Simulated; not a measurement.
# CHAlN+ (triplet): one geometry, many settings, part 2 of 2

Gaussian basis; the settings change from run to run. Earlier steps stand in the parts before.

## (8) HF (ROHF)/cc-pVDZ

in.yaml

```yaml
crystal:
  periodic: [false, false, false]
  atoms:
    - {symbol: Al, position_ang: [-0.000010, -0.130819, 2.269156]}
    - {symbol: C, position_ang: [0.000100, -0.117705, 0.267760]}
    - {symbol: N, position_ang: [-0.000031, -0.260415, -0.931731]}
    - {symbol: H, position_ang: [-0.000059, 0.508939, -1.605185]}
basis:
  gaussian: {orbitals: cc-pVDZ}
total_charge: 1
magnetization: {spin_polarized: false, initial_magnetization: 2}
hamiltonian: {xc: hf}
output: {orbitals: {seedname: orbitals}}
```

On the command line:

```console
> dft run in.yaml --threads 1 --pin off --events-out ev --progress --plain --max-ram 2393MiB
```

What it wrote:

```text
Functional definition: HF
  name "HF"
  cite "Fock, Z. Phys. 61, 126 (1930) doi:10.1007/BF01340294"
  parent pbe
  exchange = exact_x
  correlation = 0
496 factors; integrals over basis functions are off by at most 1.5e-3 eV
mean field evaluation 1: about -9094.0297 eV, gradient 4.6e1 eV
mean field evaluation 2: about -9094.0324 eV, gradient 4.6e1 eV
mean field evaluation 4: about -9100.1699 eV, gradient 1.5e1 eV
mean field evaluation 8: about -9101.5396 eV, gradient 1.2e0 eV
mean field evaluation 16: about -9101.3182 eV, gradient 2.2e0 eV
mean field evaluation 32: about -9101.1856 eV, gradient 2.3e-1 eV
mean field evaluation 64: about -9096.5316 eV, gradient 2.9e0 eV
mean field evaluation 96: about -9097.9750 eV, gradient 1.3e0 eV
mean field evaluation 128: about -9101.3004 eV, gradient 3.4e0 eV
mean field -9101.56515472 eV, -334.4763501736 hartree, gradient 1.5e-5 eV, S^2 2.000000; 3 other end points of the search recorded, 0 dependent functions left out
reference -9101.56515472 eV, -334.4763501736 hartree; 14, 12 occupied and 37, 39 virtual orbitals, 496 factors
Total energy: -9101.56515472 eV, -334.4763501736 hartree
```

It took 1.1 s on 1 thread of Arm Neoverse V1, shared host.

## (9) CCSD on UHF/STO-3G

in.yaml: that of step 8 with these lines changed.

```diff
@@ -8,6 +8,6 @@
 basis:
-  gaussian: {orbitals: cc-pVDZ}
+  gaussian: {orbitals: STO-3G}
 total_charge: 1
-magnetization: {spin_polarized: false, initial_magnetization: 2}
-hamiltonian: {xc: hf}
-output: {orbitals: {seedname: orbitals}}
+magnetization: {spin_polarized: true, initial_magnetization: 2}
+correlation: {method: ccsd, electrons: outside_noble_gas, diis_vectors: 12}
+scf: {lower_state_search: full}
```

The command is unchanged.

What it wrote:

```text
Functional definition: HF
  name "HF"
  cite "Fock, Z. Phys. 61, 126 (1930) doi:10.1007/BF01340294"
  parent pbe
  exchange = exact_x
  correlation = 0
240 factors; integrals over basis functions are off by at most 5.5e-5 eV
mean field evaluation 1: about -8986.9493 eV, gradient 2.2e1 eV
mean field evaluation 2: about -8987.0085 eV, gradient 2.2e1 eV
mean field evaluation 4: about -8991.3601 eV, gradient 3.4e0 eV
mean field evaluation 8: about -8991.5746 eV, gradient 7.3e-1 eV
mean field evaluation 16: about -8991.7266 eV, gradient 2.1e-4 eV
mean field evaluation 32: about -8991.6864 eV, gradient 8.7e-2 eV
mean field evaluation 64: about -8991.1574 eV, gradient 4.7e0 eV
mean field evaluation 96: about -8989.9090 eV, gradient 8.7e0 eV
mean field evaluation 128: about -8990.4617 eV, gradient 4.4e0 eV
mean field evaluation 160: about -8988.9195 eV, gradient 5.3e-2 eV
mean field evaluation 192: about -8988.9041 eV, gradient 6.6e-1 eV
mean field evaluation 224: about -8991.5980 eV, gradient 7.7e-1 eV
mean field evaluation 256: about -8981.2893 eV, gradient 8.6e0 eV
mean field evaluation 288: about -8990.7141 eV, gradient 6.9e-2 eV
mean field evaluation 320: about -8989.8655 eV, gradient 2.0e0 eV
mean field evaluation 352: about -8988.9757 eV, gradient 2.2e-2 eV
mean field evaluation 384: about -8988.5454 eV, gradient 6.0e-4 eV
mean field evaluation 416: about -8991.3375 eV, gradient 7.5e-1 eV
mean field evaluation 448: about -8991.7266 eV, gradient 7.9e-3 eV
mean field evaluation 480: about -8989.8642 eV, gradient 9.2e-1 eV
mean field evaluation 512: about -8990.3002 eV, gradient 2.7e0 eV
mean field -8991.72661677 eV, -330.4398583552 hartree, gradient 2.4e-6 eV, S^2 2.283503; 16 other end points of the search recorded, 0 dependent functions left out
determinant -8991.72661677 eV, -330.4398583552 hartree, with singles and doubles -8996.16059403 eV, -330.6028040139 hartree
determinant -8990.71451166 eV, -330.4026641783 hartree, with singles and doubles -8995.31434833 eV, -330.5717050580 hartree
determinant -8988.97566967 eV, -330.3387629137 hartree, with singles and doubles -8992.26820109 eV, -330.4597612119 hartree
determinant -8988.54541158 eV, -330.3229512208 hartree, with singles and doubles -8991.92657284 eV, -330.4472066051 hartree
7 core orbitals not correlated: weight in the atoms' cores, before any rotation towards them, 1.000 or more for the frozen orbitals, at most 0.000 for the correlated occupied ones
reference -8991.72661677 eV, -330.4398583552 hartree; 7, 5 occupied and 6, 8 virtual orbitals, 240 factors
second order -2.90452541 eV of doubles, -0.00000000 eV of singles
cycle   1  -4.43957858 eV  change   -5.6e-3 eV  update   8.5e-3
cycle   2  -4.44598258 eV  change   -6.4e-3 eV  update   5.9e-3
cycle   3  -4.45076992 eV  change   -4.8e-3 eV  update   4.4e-3
cycle   4  -4.45276337 eV  change   -2.0e-3 eV  update   1.6e-3
cycle   5  -4.45554935 eV  change   -2.8e-3 eV  update   8.6e-4
cycle   6  -4.45788222 eV  change   -2.3e-3 eV  update   4.1e-4
cycle   7  -4.45860070 eV  change   -7.2e-4 eV  update   1.6e-4
cycle   8  -4.45868080 eV  change   -8.0e-5 eV  update   8.7e-5
cycle   9  -4.45864829 eV  change    3.3e-5 eV  update   4.4e-5
cycle  10  -4.45862728 eV  change    2.1e-5 eV  update   2.2e-5
cycle  11  -4.45860012 eV  change    2.7e-5 eV  update   1.1e-5
cycle  12  -4.45858503 eV  change    1.5e-5 eV  update   5.3e-6
cycle  13  -4.45858094 eV  change    4.1e-6 eV  update   2.0e-6
WARN: the results are in doubt because among natural orbitals full CI differs from the method by -0.123 eV
Total energy: -8996.18519771 eV, -330.6037081825 hartree
In doubt: among natural orbitals full CI differs from the method by -0.123 eV
```

It took 1.5 s on 1 thread of Arm Neoverse V1, shared host.

From the report: ⟨S²⟩ of the determinant 2.284 (pure triplet: 2.00); correlation -4.4586 eV; T1 0.086; largest double amplitude 0.15. The program marks this result as in doubt; its last lines say why.

## (10) MP2 on ROHF/cc-pVDZ

in.yaml

```yaml
crystal:
  periodic: [false, false, false]
  atoms:
    - {symbol: Al, position_ang: [-0.000010, -0.130819, 2.269156]}
    - {symbol: C, position_ang: [0.000100, -0.117705, 0.267760]}
    - {symbol: N, position_ang: [-0.000031, -0.260415, -0.931731]}
    - {symbol: H, position_ang: [-0.000059, 0.508939, -1.605185]}
basis:
  gaussian: {orbitals: cc-pVDZ}
total_charge: 1
magnetization: {spin_polarized: false, initial_magnetization: 2}
correlation: {method: mp2, electrons: outside_noble_gas}
output: {forces: true}
```

Same command.

What it wrote:

```text
Functional definition: HF
  name "HF"
  cite "Fock, Z. Phys. 61, 126 (1930) doi:10.1007/BF01340294"
  parent pbe
  exchange = exact_x
  correlation = 0
496 factors; integrals over basis functions are off by at most 1.5e-3 eV
mean field evaluation 1: about -9094.0297 eV, gradient 4.6e1 eV
mean field evaluation 2: about -9094.0324 eV, gradient 4.6e1 eV
mean field evaluation 4: about -9100.1699 eV, gradient 1.5e1 eV
mean field evaluation 8: about -9101.5396 eV, gradient 1.2e0 eV
mean field evaluation 16: about -9101.5652 eV, gradient 2.7e-6 eV
mean field evaluation 32: about -9101.4642 eV, gradient 2.7e0 eV
mean field evaluation 64: about -9101.5623 eV, gradient 2.9e-1 eV
mean field -9101.56515472 eV, -334.4763501736 hartree, gradient 2.7e-6 eV, S^2 2.000000; 5 other end points of the search recorded, 0 dependent functions left out
mean field evaluation 96: about -9101.5951 eV, gradient 1.5e-1 eV
mean field evaluation 128: about -9098.3446 eV, gradient 1.1e0 eV
mean field evaluation 160: about -9101.6016 eV, gradient 1.5e-1 eV
7 core orbitals not correlated: weight in the atoms' cores, before any rotation towards them, 1.000 or more for the frozen orbitals, at most 0.000 for the correlated occupied ones
reference -9101.56515472 eV, -334.4763501736 hartree; 7, 5 occupied and 37, 39 virtual orbitals, 496 factors
second order -8.18069113 eV of doubles, -0.01755150 eV of singles
the calculation of the forces begins
Total energy: -9109.76339735 eV, -334.7776300331 hartree
Atom 0 at    -0.000010    -0.130819     2.269156 Å, force     0.000172    -0.028166    -1.232419 eV/Å
Atom 1 at     0.000100    -0.117705     0.267760 Å, force    -0.000356    -0.489212     1.208285 eV/Å
Atom 2 at    -0.000031    -0.260415    -0.931731 Å, force     0.000229     0.621782     0.829184 eV/Å
Atom 3 at    -0.000059     0.508939    -1.605185 Å, force    -0.000045    -0.104404    -0.805050 eV/Å
Dipole moment:    -0.000026     0.247154     0.499282 e Å
```

Wall time 3.5 s (1 thread of Arm Neoverse V1, shared host).

## (11) The runs in one table

Where basis and cores are those of an earlier UCCSDT(Q)/cc-pVDZ run (-9110.6987 eV), and the records show the same count of frozen orbitals and kind of state, the miss against it is given; a blank cell means that this couldn't be shown. † marks a result that the program doubts.

| level | correlated | functions | energy (eV) | from UCCSDT(Q) (meV) | time |
| --- | --- | --- | --- | --- | --- |
| CCSDT on ROHF/STO-3G | outside noble gas | 20 | -8996.3603 |  | 3.6 s |
| CCSD on ROHF/cc-pVDZ | valence | 51 | -9110.2214 | 477.3 | 11 s |
| CCSD on UHF/cc-pVDZ † | outside noble gas | 51 | -9110.2261 | 472.7 | 3.4 s |
| BCCD(T)/6-31G* (on PBE0 orbitals) | valence | 51 | -9109.8396 |  | 5 s |
| CISD/def2-SVPD | valence | 72 | -9105.4945 |  | 17 s |
| BCCD(T)/cc-pVDZ (on PBE0 orbitals) | outside noble gas | 51 | -9110.5769 | 121.8 | 5.5 s |
| HF (ROHF)/cc-pVDZ |  | 51 | -9101.5652 | 9133.6 | 1.1 s |
| CCSD on UHF/STO-3G † | outside noble gas | 20 | -8996.1852 |  | 1.5 s |
| MP2 on ROHF/cc-pVDZ | outside noble gas | 51 | -9109.7634 | 935.3 | 3.5 s |

## (12) What came out

The summary covers parts 1 to 2.

| quantity | value |
| --- | --- |
| runs | 9 |
| quickest | HF (ROHF)/cc-pVDZ, 1.1 s |
| slowest | CISD/def2-SVPD, 17 s |

**Reading.** Total energies in different bases, with other cores or another treatment of relativity can't be set against each other. CISD/def2-SVPD took 15 times as long as HF (ROHF)/cc-pVDZ; the jobs differ in more than the method. Among the correlated runs with a miss given, it spans +122 to +935 meV. Hartree-Fock, CASSCF and CASCI lack dynamic correlation by design. Cores frozen from Kohn-Sham orbitals shift the total energy.
